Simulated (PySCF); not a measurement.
Computed and published core binding energies of `CC(C)(C)CO`

The experiment to reproduce (core binding energies): C 1s of C5 291.88 eV [1]. Sources and the comparison follow the method.

C5H12O.
Z-matrix (Å and degrees, PBE0-D3(BJ)/def2-SVP geometry), rows numbered from 1:
```
C 
C   1  1.5282
C   2  1.5296  1  109.99
C   2  1.5296  1  109.97  3  -121.11
C   2  1.5294  1  108.29  3   119.43
O   5  1.4037  2  109.73  1  -179.72
H   1  1.1013  2  110.57  3    61.17
H   1  1.1022  2  111.41  3  -179.38
H   1  1.1018  2  111.47  3   -58.60
H   3  1.0992  2  110.60  1   176.97
H   3  1.1022  2  111.04  1    57.17
H   3  1.1018  2  110.82  1   -62.66
H   4  1.1018  2  110.82  1    62.98
H   4  1.0993  2  110.61  1  -176.73
H   4  1.1022  2  111.00  1   -56.86
H   5  1.1101  2  108.61  1   -57.72
H   5  1.1099  2  108.57  1    58.31
H   6  0.9608  5  108.54  2   179.80
```

Method used: PySCF 2.14.0, delta-SCF UKS SCAN, pcX-2 on the ionised atom, pcseg-1 elsewhere, spin-free X2C. Binding energies are ΔSCF values: E(core-ionised, relaxed orbitals) − E(ground state) at a fixed geometry, referred to the vacuum level.

| atom | environment | level | this calculation (eV) | reference (eV) | difference (eV) | source |
| --- | --- | --- | --- | --- | --- | --- |
| C5 | carbinol carbon (C–OH) | C 1s | 291.83 | 291.88 | -0.05 | [1] |

[1] measured, gas; Abu-samha, Wang, Carroll, Saethre, Boerve, Phys. Chem. Chem. Phys. 2026 (oxygen 1s photoelectron spectroscopy of gaseous alcohols) Note: vertical.

Question: How far is it from the measured entries?

Answer: The one measured value differs by -0.05 eV, too little evidence for a typical error. The calculation is vertical and has no vibrational structure, and measured positions depend on the energy calibration.

Question: What does the calculation give for the levels without a reference value here?

Answer: C1/C3/C4 C 1s 290.38 eV; C2 C 1s 290.49 eV; O6 O 1s 538.64 eV.

The listed C 1s values span 1.45 eV, from C1/C3/C4 (bonded to C and 3 H) to C5 (bonded to O, C and 2 H). The widest gap between neighbouring values is 1.34 eV, between 290.49 and 291.83 eV. Summing the Pauling electronegativity differences to the bonded atoms, each weighted by its formal bond order, gives -1.05 for the lowest site and +0.19 for the highest; no listed site has a larger sum than the highest.

One atom of each set of topologically equivalent atoms was ionised and stands for the set; in this conformer not all members are related by symmetry, and their own values weren't computed. One conformer (not necessarily the lowest) at the PBE0-D3(BJ)/def2-SVP geometry, without solvent, vibrations or thermal averaging.

Timing: the PySCF run behind this (18 atoms in its input) took 46 s on one thread of Arm Neoverse V2, with a peak memory of 0.61 GiB. The host was shared with other jobs, which can slow a run.
